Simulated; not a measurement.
# PH4 (doublet): from Hartree-Fock to the top rungs at scale of all distances = 2.447, 6-31G

Aim: climb from Hartree-Fock through coupled cluster and multireference methods for PH4 (doublet) at one geometry and basis, and see what each rung misses.

Method: 6-31G, core rule «outside noble gas», up to 5 orbitals frozen; program: unnamed code, Gaussian basis.

Plan: UHF; CCSD(T) on ROHF; CCSD(T) on UHF; CISD; CCSDT(Q) on ROHF; CCSDT(Q) on UHF; CISDTQ; CCSDTQ on ROHF; CCSDTQ on UHF; CASSCF and MRCISD+Q, 3 electrons in 3 orbitals; CASSCF and NEVPT2, 3 electrons in 3 orbitals; CASSCF and MRCISD+Q, 9 electrons in 8 orbitals; CASSCF and NEVPT2, 9 electrons in 8 orbitals; Full CI.

20 further runs of the same task are left out: 3 for a known fault of the program, 13 that didn't finish, 4 set aside as unsound or not needed.

## 1. What is computed

The geometry derives from a PBE0/def2-TZVP stationary point (not a proven minimum). All distances are scaled together.

5 atoms, charge 0, spin multiplicity 2.

Atoms are counted from 1 here; the program's logs count them from 0.

No contacts short enough for the rule that draws bonds.

In the tables R marks a restricted open-shell determinant and U an unrestricted one; 'pair' is the active space of 3 electrons in 3 orbitals; 'valence' is the active space of 9 electrons in 8 orbitals; energies count from the table's Hartree-Fock row.

## 2. UHF

The input, in.yaml:

```yaml
crystal:
  periodic: [false, false, false]
  atoms:
    - {symbol: P, position_ang: [0.111649, 0.000000, 0.000000]}
    - {symbol: H, position_ang: [0.395379, 0.000000, -3.706393]}
    - {symbol: H, position_ang: [-2.110856, 2.638448, 0.000000]}
    - {symbol: H, position_ang: [-2.110856, -2.638448, 0.000000]}
    - {symbol: H, position_ang: [0.395379, 0.000000, 3.706393]}
basis:
  gaussian: {orbitals: 6-31G}
magnetization: {spin_polarized: true, initial_magnetization: 1}
hamiltonian: {xc: hf}
output: {orbitals: {seedname: orbitals}}
```

On the command line:

```
> dft run in.yaml --threads 1 --pin off --events-out ev --progress --plain --max-ram 2393MiB
```

The program printed, shortened:

```text
Functional definition: HF
  name "HF"
  cite "Fock, Z. Phys. 61, 126 (1930) doi:10.1007/BF01340294"
  parent pbe
[...]
272 factors; integrals over basis functions are off by at most 2.0e-4 eV
[...]
mean field -9324.87982153 eV, -342.6830128107 hartree, gradient 2.8e-6 eV, S^2 3.714816; 9 other end points of the search recorded, 0 dependent functions left out
reference -9324.87982153 eV, -342.6830128107 hartree; 10, 9 occupied and 11, 12 virtual orbitals, 272 factors
Total energy: -9324.87982153 eV, -342.6830128107 hartree
```

It took 0.45 s on 1 thread of Arm Neoverse V1, shared host.

From the report: ⟨S²⟩ of the determinant 3.715 (pure doublet: 0.75). The determinant is far from a pure spin state, so its energy mixes those of several spin states (harmless only where they are near-degenerate, as at dissociation).

## 3. CCSD(T) on ROHF

in.yaml: that of step 2 with these lines changed.

```diff
@@ -10,4 +10,3 @@
   gaussian: {orbitals: 6-31G}
-magnetization: {spin_polarized: true, initial_magnetization: 1}
-hamiltonian: {xc: hf}
-output: {orbitals: {seedname: orbitals}}
+magnetization: {spin_polarized: false, initial_magnetization: 1}
+correlation: {method: ccsd_t, electrons: outside_noble_gas}
```

Same command.

The program printed, shortened:

```text
Functional definition: HF
  name "HF"
  cite "Fock, Z. Phys. 61, 126 (1930) doi:10.1007/BF01340294"
  parent pbe
[...]
272 factors; integrals over basis functions are off by at most 2.0e-4 eV
[...]
mean field -9312.92300060 eV, -342.2436077461 hartree, gradient 9.6e-7 eV, S^2 0.750000; 48 other end points of the search recorded, 0 dependent functions left out
[...]
determinant -9312.92300060 eV, -342.2436077461 hartree, with singles and doubles -9321.59441769 eV, -342.5622764463 hartree
[...]
reference -9311.29512642 eV, -342.1837844733 hartree; 5, 4 occupied and 11, 12 virtual orbitals, 272 factors
second order -8.26351921 eV of doubles, -1.18321407 eV of singles
cycle   1  -13.94174123 eV  change   -5.4e-6 eV  update   2.5e-6
[...]
cycle   3  -13.94173583 eV  change    6.6e-6 eV  update   1.8e-6
perturbative correction -0.04517731 eV, -0.0016602356 hartree
WARN: these amplitudes may be one of several solutions (largest doubles amplitude 0.16, level shift 5.08 eV)
Total energy: -9325.28203956 eV, -342.6977940507 hartree
```

Wall time 8 s (1 thread of Arm Neoverse V1, shared host).

From the report: correlation -13.9869 eV; T1 0.493; largest double amplitude 0.16. The report flags that the cluster equations may have other roots.

## 4. CCSD(T) on UHF

in.yaml: that of step 3 with these lines changed.

```diff
@@ -10,3 +10,3 @@
   gaussian: {orbitals: 6-31G}
-magnetization: {spin_polarized: false, initial_magnetization: 1}
+magnetization: {spin_polarized: true, initial_magnetization: 1}
 correlation: {method: ccsd_t, electrons: outside_noble_gas}
```

Launched as before.

The program printed, shortened:

```text
Functional definition: HF
  name "HF"
  cite "Fock, Z. Phys. 61, 126 (1930) doi:10.1007/BF01340294"
  parent pbe
[...]
272 factors; integrals over basis functions are off by at most 2.0e-4 eV
[...]
mean field -9324.87982153 eV, -342.6830128107 hartree, gradient 2.8e-6 eV, S^2 3.714816; 15 other end points of the search recorded, 0 dependent functions left out
[...]
reference -9324.87982153 eV, -342.6830128107 hartree; 5, 4 occupied and 11, 12 virtual orbitals, 272 factors
second order -0.32088847 eV of doubles, -0.00000000 eV of singles
cycle   1  -0.45553384 eV  change   -4.5e-7 eV  update   7.7e-6
[...]
cycle  10  -0.45550376 eV  change    4.0e-6 eV  update   2.4e-6
perturbative correction -0.00668038 eV, -0.0002454996 hartree
Total energy: -9325.34200567 eV, -342.6999977646 hartree
```

Run time: 9.5 s. Hardware: 1 thread of Arm Neoverse V1, shared host.

From the report: ⟨S²⟩ of the determinant 3.715 (pure doublet: 0.75); correlation -0.4622 eV; T1 0.010; largest double amplitude 0.08. The determinant is far from a pure spin state, so its energy mixes those of several spin states (harmless only where they are near-degenerate, as at dissociation).

## 5. CISD

in.yaml: that of step 4 with these lines changed.

```diff
@@ -10,3 +10,3 @@
   gaussian: {orbitals: 6-31G}
-magnetization: {spin_polarized: true, initial_magnetization: 1}
-correlation: {method: ccsd_t, electrons: outside_noble_gas}
+magnetization: {spin_polarized: false, initial_magnetization: 1}
+correlation: {active_space: {ras: {orbitals: [4, 1, 11], electrons: 9, max_holes: 2, max_particles: 2}, fixed_orbitals: true}}
```

The command is unchanged.

The program printed, shortened:

```text
Functional definition: HF
  name "HF"
  cite "Fock, Z. Phys. 61, 126 (1930) doi:10.1007/BF01340294"
  parent pbe
[...]
272 factors; integrals over basis functions are off by at most 2.0e-4 eV
[...]
mean field -9312.92300060 eV, -342.2436077461 hartree, gradient 9.6e-7 eV, S^2 0.750000; 23 other end points of the search recorded, 0 dependent functions left out
reference -9312.92300060 eV, -342.2436077461 hartree; 10, 9 occupied and 11, 12 virtual orbitals, 272 factors
state -9320.22312921 eV, -342.5118825244 hartree
Total energy: -9320.22312921 eV, -342.5118825244 hartree
```

It took 1.3 s on 1 thread of Arm Neoverse V1, shared host.

From the report: 2,773 determinants.

## 6. CCSDT(Q) on ROHF

in.yaml: that of step 5 with these lines changed.

```diff
@@ -11,2 +11,2 @@
 magnetization: {spin_polarized: false, initial_magnetization: 1}
-correlation: {active_space: {ras: {orbitals: [4, 1, 11], electrons: 9, max_holes: 2, max_particles: 2}, fixed_orbitals: true}}
+correlation: {method: ccsdt_q, electrons: outside_noble_gas}
```

The command is unchanged.

The program printed, shortened:

```text
Functional definition: HF
  name "HF"
  cite "Fock, Z. Phys. 61, 126 (1930) doi:10.1007/BF01340294"
  parent pbe
[...]
416 factors; integrals over basis functions are off by at most 4.2e-8 eV
[...]
mean field -9312.92313767 eV, -342.2436127833 hartree, gradient 7.1e-7 eV, S^2 0.750000; 47 other end points of the search recorded, 0 dependent functions left out
[...]
determinant -9312.92313767 eV, -342.2436127833 hartree, with singles and doubles -9321.59456870 eV, -342.5622819960 hartree
[...]
cycle   1  -12.40504675 eV  change   -1.0e-6 eV  update   2.1e-2
[...]
the amplitudes didn't converge, or were refused; trying again from first-order amplitudes
[...]
cycle 255  -17.19737930 eV  change   -6.2e-8 eV  update   3.4e-7
perturbative correction 18.83614605 eV, 0.6922155998 hartree
WARN: the results are in doubt because among natural orbitals full CI differs from the method by -10.422 eV
WARN: the method's energy lies above the unrestricted determinant's, so it is not that of the lowest state
Total energy: -9311.20114272 eV, -342.1803306361 hartree
In doubt: among natural orbitals full CI differs from the method by -10.422 eV
```

Run time: 34 s. Hardware: 1 thread of Arm Neoverse V1, shared host.

From the report: correlation 1.6388 eV; T1 0.082; largest double amplitude 0.98. The program marks this result as in doubt; its last lines say why.

## 7. CCSDT(Q) on UHF

in.yaml: that of step 6 with these lines changed.

```diff
@@ -10,3 +10,3 @@
   gaussian: {orbitals: 6-31G}
-magnetization: {spin_polarized: false, initial_magnetization: 1}
+magnetization: {spin_polarized: true, initial_magnetization: 1}
 correlation: {method: ccsdt_q, electrons: outside_noble_gas}
```

Same command.

The program printed, shortened:

```text
Functional definition: HF
  name "HF"
  cite "Fock, Z. Phys. 61, 126 (1930) doi:10.1007/BF01340294"
  parent pbe
[...]
416 factors; integrals over basis functions are off by at most 4.2e-8 eV
[...]
mean field -9324.87983100 eV, -342.6830131587 hartree, gradient 2.8e-6 eV, S^2 3.714815; 15 other end points of the search recorded, 0 dependent functions left out
[...]
reference -9324.87983100 eV, -342.6830131587 hartree; 5, 4 occupied and 11, 12 virtual orbitals, 416 factors
second order -0.32089369 eV of doubles, -0.00000000 eV of singles
cycle   1  -0.40564220 eV  change   -8.5e-2 eV  update   2.5e-2
[...]
cycle 105  -0.47975409 eV  change   -4.4e-7 eV  update   5.9e-7
perturbative correction -0.00059550 eV, -0.0000218841 hartree
Total energy: -9325.36018059 eV, -342.7006656804 hartree
```

Run time: 16 s. Hardware: 1 thread of Arm Neoverse V1, shared host.

From the report: ⟨S²⟩ of the determinant 3.715 (pure doublet: 0.75); correlation -0.4803 eV; T1 0.019; largest double amplitude 0.22. The determinant is far from a pure spin state, so its energy mixes those of several spin states (harmless only where they are near-degenerate, as at dissociation).

## 8. CISDTQ

in.yaml: that of step 7 with these lines changed.

```diff
@@ -10,3 +10,3 @@
   gaussian: {orbitals: 6-31G}
-magnetization: {spin_polarized: true, initial_magnetization: 1}
-correlation: {method: ccsdt_q, electrons: outside_noble_gas}
+magnetization: {spin_polarized: false, initial_magnetization: 1}
+correlation: {active_space: {ras: {orbitals: [4, 1, 11], electrons: 9, max_holes: 4, max_particles: 4}, fixed_orbitals: true}}
```

Launched as before.

The program printed, shortened:

```text
Functional definition: HF
  name "HF"
  cite "Fock, Z. Phys. 61, 126 (1930) doi:10.1007/BF01340294"
  parent pbe
[...]
272 factors; integrals over basis functions are off by at most 2.0e-4 eV
[...]
mean field -9312.92300060 eV, -342.2436077461 hartree, gradient 9.6e-7 eV, S^2 0.750000; 23 other end points of the search recorded, 0 dependent functions left out
reference -9312.92300060 eV, -342.2436077461 hartree; 10, 9 occupied and 11, 12 virtual orbitals, 272 factors
state -9324.68679722 eV, -342.6759192980 hartree
Total energy: -9324.68679722 eV, -342.6759192980 hartree
```

Wall time 10 s (1 thread of Arm Neoverse V1, shared host).

From the report: 261,157 determinants.

## 9. CCSDTQ on ROHF

in.yaml: that of step 8 with these lines changed.

```diff
@@ -11,2 +11,2 @@
 magnetization: {spin_polarized: false, initial_magnetization: 1}
-correlation: {active_space: {ras: {orbitals: [4, 1, 11], electrons: 9, max_holes: 4, max_particles: 4}, fixed_orbitals: true}}
+correlation: {method: ccsdtq, electrons: outside_noble_gas}
```

The command is unchanged.

The program printed:

```text
Functional definition: HF
  name "HF"
  cite "Fock, Z. Phys. 61, 126 (1930) doi:10.1007/BF01340294"
  parent pbe
  exchange = exact_x
  correlation = 0
416 factors; integrals over basis functions are off by at most 4.2e-8 eV
mean field evaluation 1: about -9307.8423 eV, gradient 2.3e1 eV
mean field evaluation 2: about -9307.8385 eV, gradient 2.3e1 eV
mean field evaluation 4: about -9311.1671 eV, gradient 4.9e0 eV
mean field evaluation 8: about -9311.2946 eV, gradient 2.0e-1 eV
mean field evaluation 16: about -9312.4442 eV, gradient 3.2e0 eV
mean field evaluation 32: about -9311.2856 eV, gradient 1.6e0 eV
mean field evaluation 64: about -9312.9231 eV, gradient 1.4e-5 eV
mean field evaluation 96: about -9307.3499 eV, gradient 1.5e1 eV
mean field evaluation 128: about -9312.3705 eV, gradient 5.4e-2 eV
mean field evaluation 160: about -9312.3332 eV, gradient 4.4e-1 eV
mean field evaluation 192: about -9311.8586 eV, gradient 3.3e0 eV
mean field evaluation 224: about -9312.8345 eV, gradient 2.3e0 eV
mean field evaluation 256: about -9310.8932 eV, gradient 7.5e0 eV
mean field evaluation 288: about -9311.6937 eV, gradient 8.9e-1 eV
mean field evaluation 320: about -9309.0760 eV, gradient 3.8e0 eV
mean field evaluation 352: about -9306.4825 eV, gradient 4.5e0 eV
mean field evaluation 384: about -9308.2700 eV, gradient 1.6e0 eV
mean field evaluation 416: about -9309.8204 eV, gradient 7.3e-5 eV
mean field evaluation 448: about -9308.0241 eV, gradient 2.0e0 eV
mean field evaluation 480: about -9312.1070 eV, gradient 1.9e-2 eV
mean field evaluation 512: about -9312.1820 eV, gradient 2.2e-3 eV
mean field evaluation 544: about -9309.7048 eV, gradient 2.1e-1 eV
mean field evaluation 576: about -9310.0678 eV, gradient 7.6e-1 eV
mean field evaluation 608: about -9309.8384 eV, gradient 1.5e0 eV
mean field evaluation 640: about -9309.8799 eV, gradient 3.1e-2 eV
mean field evaluation 672: about -9309.0196 eV, gradient 3.2e-3 eV
mean field evaluation 704: about -9308.3442 eV, gradient 1.4e0 eV
mean field evaluation 736: about -9310.2684 eV, gradient 6.5e-1 eV
mean field evaluation 768: about -9310.2611 eV, gradient 1.4e0 eV
mean field evaluation 800: about -9310.3041 eV, gradient 5.9e-1 eV
mean field evaluation 832: about -9308.5027 eV, gradient 4.0e0 eV
mean field evaluation 864: about -9310.2377 eV, gradient 1.5e0 eV
mean field evaluation 896: about -9307.6441 eV, gradient 1.8e0 eV
mean field evaluation 928: about -9309.8647 eV, gradient 2.5e-2 eV
mean field evaluation 960: about -9310.3805 eV, gradient 1.2e0 eV
mean field evaluation 992: about -9310.0254 eV, gradient 5.0e-3 eV
mean field evaluation 1024: about -9309.4937 eV, gradient 5.8e0 eV
mean field evaluation 1056: about -9309.8709 eV, gradient 8.5e-2 eV
mean field evaluation 1088: about -9307.9591 eV, gradient 1.7e1 eV
mean field evaluation 1120: about -9309.5388 eV, gradient 5.8e0 eV
mean field evaluation 1152: about -9308.8788 eV, gradient 8.4e-4 eV
mean field evaluation 1184: about -9308.5042 eV, gradient 9.6e-2 eV
mean field evaluation 1216: about -9309.9782 eV, gradient 2.9e0 eV
mean field evaluation 1248: about -9310.6577 eV, gradient 1.2e-3 eV
mean field evaluation 1280: about -9311.0876 eV, gradient 1.1e0 eV
mean field evaluation 1312: about -9310.5384 eV, gradient 1.7e-1 eV
mean field evaluation 1344: about -9308.4395 eV, gradient 9.4e-1 eV
mean field evaluation 1376: about -9309.8756 eV, gradient 3.4e-1 eV
mean field evaluation 1408: about -9308.1303 eV, gradient 2.8e-1 eV
mean field evaluation 1440: about -9308.0629 eV, gradient 2.3e-3 eV
mean field evaluation 1472: about -9307.3171 eV, gradient 9.2e0 eV
mean field evaluation 1504: about -9309.8994 eV, gradient 2.6e0 eV
mean field evaluation 1536: about -9311.2953 eV, gradient 9.7e-4 eV
mean field evaluation 1568: about -9309.4181 eV, gradient 1.3e-1 eV
mean field evaluation 1600: about -9309.4187 eV, gradient 1.4e-1 eV
mean field evaluation 1632: about -9309.4250 eV, gradient 7.3e-2 eV
mean field evaluation 1664: about -9308.4663 eV, gradient 6.8e-4 eV
mean field evaluation 1696: about -9310.2801 eV, gradient 1.2e0 eV
mean field evaluation 1728: about -9308.0713 eV, gradient 1.5e0 eV
mean field evaluation 1760: about -9309.4534 eV, gradient 1.8e-1 eV
mean field evaluation 1792: about -9311.2788 eV, gradient 2.0e0 eV
mean field evaluation 1824: about -9312.3711 eV, gradient 2.8e-2 eV
mean field evaluation 1856: about -9310.3594 eV, gradient 3.3e-2 eV
mean field -9312.92313767 eV, -342.2436127833 hartree, gradient 7.1e-7 eV, S^2 0.750000; 47 other end points of the search recorded, 0 dependent functions left out
[... 9 lines left out ...]
determinant -9312.92313767 eV, -342.2436127833 hartree, with singles and doubles -9321.59456870 eV, -342.5622819960 hartree
determinant -9312.89462060 eV, -342.2425648003 hartree, with singles and doubles -9321.67497906 eV, -342.5652370222 hartree
determinant -9312.37059825 eV, -342.2233073342 hartree, with singles and doubles -9320.18583962 eV, -342.5105121573 hartree
determinant -9312.36011975 eV, -342.2229222563 hartree, with singles and doubles -9320.01225198 eV, -342.5041329290 hartree
determinant -9312.18198844 eV, -342.2163760516 hartree, with singles and doubles -9320.67263531 eV, -342.5284015688 hartree
determinant -9312.10702992 eV, -342.2136213767 hartree, with singles and doubles -9320.70625753 eV, -342.5296371627 hartree
determinant -9311.58919777 eV, -342.1945913962 hartree, with singles and doubles -9320.73946341 eV, -342.5308574563 hartree
determinant -9311.58914781 eV, -342.1945895604 hartree, with singles and doubles -9320.37620285 eV, -342.5175078768 hartree
determinant -9311.31240170 eV, -342.1844193282 hartree, with singles and doubles -9322.72164715 eV, -342.6037013652 hartree
determinant -9311.29527354 eV, -342.1837898801 hartree, with singles and doubles -9323.56808122 eV, -342.6348072434 hartree
determinant -9310.65770100 eV, -342.1603595212 hartree, with singles and doubles -9322.75684921 eV, -342.6049950169 hartree
determinant -9310.65000097 eV, -342.1600765505 hartree, with singles and doubles -9322.22676703 eV, -342.5855148561 hartree
determinant -9310.54509464 eV, -342.1562213141 hartree, with singles and doubles -9322.98403359 eV, -342.6133438890 hartree
determinant -9310.53884612 eV, -342.1559916852 hartree, with singles and doubles -9321.33600294 eV, -342.5527798797 hartree
determinant -9310.53590191 eV, -342.1558834872 hartree, with singles and doubles -9321.68911577 eV, -342.5657565367 hartree
determinant -9310.50402008 eV, -342.1547118516 hartree, with singles and doubles -9322.80737832 eV, -342.6068519275 hartree
determinant -9310.44382539 eV, -342.1524997377 hartree, with singles and doubles -9320.22553478 eV, -342.5119709273 hartree
determinant -9310.38368333 eV, -342.1502895576 hartree, with singles and doubles -9323.06937557 eV, -342.6164801488 hartree
determinant -9310.35847919 eV, -342.1493633225 hartree, with singles and doubles -9320.13533520 eV, -342.5086561539 hartree
determinant -9310.24381595 eV, -342.1451495263 hartree, with singles and doubles -9320.06375376 eV, -342.5060255845 hartree
determinant -9310.13769952 eV, -342.1412498194 hartree, with singles and doubles -9321.05999632 eV, -342.5426368232 hartree
determinant -9310.11181043 eV, -342.1402984130 hartree, with singles and doubles -9319.78927631 eV, -342.4959387243 hartree
determinant -9310.06915831 eV, -342.1387309764 hartree, with singles and doubles -9320.47209911 eV, -342.5210319996 hartree
determinant -9310.02540580 eV, -342.1371231012 hartree, with singles and doubles -9320.45198927 eV, -342.5202929764 hartree
determinant -9310.00411404 eV, -342.1363406435 hartree, with singles and doubles -9319.93755352 eV, -342.5013878115 hartree
determinant -9309.96229082 eV, -342.1348036686 hartree, with singles and doubles -9320.07255705 eV, -342.5063490996 hartree
determinant -9309.88035271 eV, -342.1317924985 hartree, with singles and doubles -9320.02616956 eV, -342.5046443907 hartree
determinant -9309.86619174 eV, -342.1312720926 hartree, with singles and doubles -9320.17831334 eV, -342.5102355716 hartree
determinant -9309.86536953 eV, -342.1312418769 hartree, with singles and doubles -9319.80407617 eV, -342.4964826092 hartree
determinant -9309.82041915 eV, -342.1295899810 hartree, with singles and doubles -9319.02069997 eV, -342.4676940650 hartree
determinant -9309.79198395 eV, -342.1285450066 hartree, with singles and doubles -9320.43281669 eV, -342.5195883969 hartree
determinant -9309.77671439 eV, -342.1279838604 hartree, with singles and doubles -9319.96605080 eV, -342.5024350670 hartree
determinant -9309.70456476 eV, -342.1253324107 hartree, with singles and doubles -9318.83312337 eV, -342.4608007520 hartree
determinant -9312.92313767 eV, -342.2436127833 hartree, with no singles and doubles
determinant -9311.29527354 eV, -342.1837898801 hartree, with no singles and doubles
determinant -9310.38368333 eV, -342.1502895576 hartree, with singles and doubles -9328.64438855 eV, -342.8213580968 hartree
determinant -9312.83990947 eV, -342.2405542035 hartree, with singles and doubles -9322.73864466 eV, -342.6043260119 hartree
determinant -9312.83990947 eV, -342.2405542035 hartree, with singles and doubles -9325.24495519 eV, -342.6964312253 hartree
unrestricted determinant -9324.87983100 eV, -342.6830131587 hartree, S^2 3.7148
5 core orbitals not correlated: weight in the atoms' cores, before any rotation towards them, 1.000 or more for the frozen orbitals, at most 0.000 for the correlated occupied ones
[... 1 line left out ...]
second order -8.32004796 eV of doubles, -0.00028212 eV of singles
[... 299 lines left out ...]
the amplitudes didn't converge, or were refused; trying again from first-order amplitudes
[... 299 lines left out ...]
Error: not converged in 300 cycles: update norm 1.804e-3, energy change 4.460e-3 eV, smallest ratio of the change in the update to the step in singles and doubles: 1.7e-3
```

Run time: 7.3 min. Hardware: 1 thread of Arm Neoverse V1, shared host; peak memory 0.38 GiB.

The run did not converge; it gives no energy for the table.

(Part 1 of 2 ends here.)
